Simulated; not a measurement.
With plane-wave PAW LDA, BeTe in the zinc blende structure (F-43m) relaxes to a = 5.554 Å. Te has 4 nearest neighbours from 2.41 Å (tetrahedral); Be has 4 nearest neighbours from 2.41 Å (tetrahedral). Against the elements it lies at -0.36 eV/atom, with no fitted shifts.

It is gapped at this level: 1.79 eV (indirect). The valence maximum lies at Γ and the conduction minimum at X (3 equivalent valleys). Electrons at the band edge weigh 0.25, 0.25, 1.3 mₑ (principal values).

The bulk modulus is 63.7 GPa. The relaxed-ion elastic constants in GPa are C11 = 106, C12 = 42.8, C44 = 53.3. The elastic constants imply a Debye temperature near 339 K. Without the LO–TO term the highest mode at Γ lies at 14.42 THz.

Measured, for comparison: gap (eV) 2.80 [temperature not stated; as given in arXiv:1807.05623] against 1.79 (no spin–orbit coupling); a (Å) 5.626 [temperature not stated; as given in Fabio Bernardini, Maria Peressi, Vincenzo Fiorentini, Physical review. B, Condensed matter (2000), arXiv:cond-mat/0007180] against 5.554; B₀ (GPa) 67.0 [room temperature; as given in arXiv:2303.01780] against 63.7. The calculation is for a static lattice.

Symmetry was held in the LDA relaxation. The references are the lowest solids computed at this level, not always the standard phases. Scalar-relativistic: spin–orbit coupling is off unless named, which matters more the heavier the elements.

Potentials: the later of the program's two PAW sets.
